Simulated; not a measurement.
## Si2N2O: computed property card

Si2N2O:
```cif
data_N4O2Si4
_chemical_formula_sum 'Si4 N4 O2'
_space_group_name_H-M_alt 'P 1'
_space_group_IT_number 1
_cell_length_a 5.27055
_cell_length_b 5.27055
_cell_length_c 4.89638
_cell_angle_alpha 90.000
_cell_angle_beta 90.000
_cell_angle_gamma 63.515
loop_
_space_group_symop_operation_xyz
  'x, y, z'
loop_
_atom_site_label
_atom_site_type_symbol
_atom_site_fract_x
_atom_site_fract_y
_atom_site_fract_z
_atom_site_occupancy
Si1 Si 0.02656 0.32740 0.27092 1
Si2 Si 0.97344 0.67260 0.77092 1
Si3 Si 0.67260 0.97344 0.27092 1
Si4 Si 0.32740 0.02656 0.77092 1
N1 N 0.09572 0.34283 0.61515 1
N2 N 0.90428 0.65717 0.11515 1
N3 N 0.65717 0.90428 0.61515 1
N4 N 0.34283 0.09572 0.11515 1
O1 O 0.79005 0.20995 0.22057 1
O2 O 0.20995 0.79005 0.72057 1
```

Space group Cmc2_1 (No. 36); conventional cell a = 8.963 Å, b = 5.548 Å, c = 4.896 Å, α = β = γ = 90.00°.

Method: PBE (plane waves, PAW). The cell and atoms are relaxed at this level. Other levels are named where they apply.

### Cell and energy

Volume per atom: 12.17 Å³
Density: 2.73 g/cm³
Formation energy from the elements (no fitted shifts): -1.60 eV/atom

### Electronic structure

* **Band gap**: 4.91 eV (direct)
* **Valence-band maximum**: at Γ
* **Conduction-band minimum**: at Γ

Measured values beside these (the calculation is for a static lattice, so differences also hold thermal and zero-point effects unless the basis says static lattice):

| quantity | measured | PBE | basis and source |
|---|---|---|---|
| gap (eV) | 5.40 | 4.91 | optical gap; temperature not stated; as given in arXiv:2009.06932 |
| ΔH_f (eV/atom) | -1.96 | -1.60 | room temperature; 298 K; as given in McBride, Gordon, Reno, NASA TM-4513 (1993) |

The first step of the workflow began from a Materials Project structure, measured or hypothetical; the Crystallography Open Database files this formula in space group No. 36, but the cells were not matched. Whether it is the stable phase at ambient conditions was not checked. The cell was relaxed with PBE under the symmetry of its start; its stability against distortions is not shown here. The references are the lowest solids computed at this level, not always the standard phases (solids in place of the gases).

Potentials: the earlier of the program's two PAW sets.
